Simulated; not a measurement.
InSb (zinc blende): measured values beside static-lattice DFT from the program (plane waves, PAW), each functional on its own relaxed cell.

Basis and source of the measured values:
- a, V: static lattice; 0 K; static lattice: zero-point anharmonic expansion removed; as given in Daniel Mejia-Rodriguez, S. B. Trickey, Physical review. B. (2018), arXiv:1807.09216
- B₀: static lattice; 0 K; 0 K value with the zero-point phonon effect removed; as given in Daniel Mejia-Rodriguez, S. B. Trickey, Physical review. B. (2018), arXiv:1807.09216
- gap: E0, Γ; static lattice; as given in arXiv:2302.06325
- ΔH_f: room temperature; 298 K; as given in Yubo Zhang, Daniil A. Kitchaev, Julia Yang et al., npj Computational Materials (2018), doi:10.1038/s41524-018-0065-z

```tsv
quantity	measured	HSE06	PBE	r²SCAN
a (Å)	6.468	6.547	6.635	6.556
V (Å³/atom)	33.82	35.07	36.51	35.22
B₀ (GPa)	46.1	44.4	36.7	43.5
gap (eV)	0.26	0.29	0.00	0.00
ΔH_f (eV/atom)	-0.16	–	-0.13	-0.25
gap with spin–orbit coupling (eV)	0.26	0.03	–	0.00
```

Errors where the measurement is reduced to the static lattice: a: HSE06 1.2 %, PBE 2.6 %, r²SCAN 1.4 %; V: HSE06 3.7 %, PBE 7.9 %, r²SCAN 4.1 %; B₀: HSE06 -3.7 %, PBE -20.4 %, r²SCAN -5.7 %; gap: HSE06 11.4 %, PBE -100.0 %, r²SCAN -100.0 %.

Where the basis is not the static lattice, differences also hold thermal and zero-point effects, which the calculations leave out.

All cells were relaxed under the symmetry of their starts (and spin orders); stability against distortions was not tested throughout. Scalar-relativistic: spin–orbit coupling is off unless named, which matters more the heavier the elements.

Potentials: the later of the program's two PAW sets.

The program is a plane-wave DFT code.

Formation energies count from the lowest solids of the elements computed at the same level, not from gases.
